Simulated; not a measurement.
Problem. CoSi2 (fluorite or antifluorite type, Fm-3m) is relaxed with PBEsol in a plane-wave PAW code. What lattice parameters of the conventional cell result?

Solution. a = 5.312 Å.

Problem. Is it a metal or does it have a gap at this level?

Solution. No gap at this level.

Measured, for comparison: a (Å) 5.365 [room temperature; as given in Ganesh Hegde, R. Chris Bowen, Applied Physics Letters (2014), arXiv:1405.1317] against 5.312. The calculation is for a static lattice.

Symmetry was held in the PBEsol relaxation. The workflow began spin-polarised and lost its moments.

Potentials: the later of the program's two PAW sets.
